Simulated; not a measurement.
In PBE+D3(BJ) (plane waves, PAW), Fe in the bcc (W type) structure (Im-3m) relaxes to a = 2.804 Å.

Electronic character: metallic (no gap). The magnetic state found is ferromagnetic. The net moment is 2.10 μB per atom.

The bulk modulus is 2090 kbar. The relaxed-ion elastic constants in GPa are C11 = 305, C12 = 164, C44 = 128. The elastic constants imply a Debye temperature near 518 K.

Measured, for comparison: a (Å) 2.853 [static lattice; 0 K; as given in Daniel Mejia-Rodriguez, S. B. Trickey, Physical review. B. (2018), arXiv:1807.09216] against 2.804; B₀ (GPa) 174 [static lattice; 0 K; as given in H. Levämäki, M. P. J. Punkkinen, K. Kokko et al., Physical Review B (2014), arXiv:1402.3671] against 209; C11 (GPa) 243 [0 K or low temperature; 4 K; as given in Xianwei Sha, R. E. Cohen, Physical Review B (2006), arXiv:cond-mat/0612308] against 305. The calculation is for a static lattice.

Symmetry was held in the PBE+D3(BJ) relaxation. Spin order of the final state: ferromagnetic, chosen from 3 collinear starts compared on coarse meshes (ties went to the first, and starts can fall back to one state), not a proven ground state. Textbook magnetic order: ferromagnetic. The pairwise dispersion correction was not fitted to metals. As this level gives no gap, shear constants depend on the k-mesh and smearing (Fermi–Dirac, 0.1 eV here). On the denser mesh and wider smearing of the elastic run this cell carries a stress of 0.4 GPa.

Potentials: the earlier of the program's two PAW sets.
